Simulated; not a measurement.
In the unnamed program at the r²SCAN level (PAW), NbB$_{2}$ in the hexagonal phase (P6/mmm; Nb on 1a, B on 2d) relaxes to a = 3.101 Å, c = 3.326 Å. Its formation energy from the elements is -0.75 eV/atom, with no fitted shifts.

Electronic character: metallic (no gap).

Measured, for comparison: ΔH_f (eV/atom) -0.62 [room temperature; 298 K; as given in Amanda Wang, Ryan Kingsbury, Matthew McDermott et al., Scientific Reports (2021), doi:10.1038/s41598-021-94550-5] against -0.75. The calculation is for a static lattice.

The first step of the workflow began from a Materials Project structure, measured or hypothetical; the Crystallography Open Database files this formula in space group No. 191, but the cells were not matched. Whether it is the stable phase at ambient conditions was not checked. The r²SCAN relaxation kept the symmetry of its start; its stability against distortions is not shown here. No spin polarisation was allowed. The references are the lowest solids computed at this level, not always the standard phases. Spin–orbit coupling is left out wherever it is not named.

Potentials: the later of the program's two PAW sets.
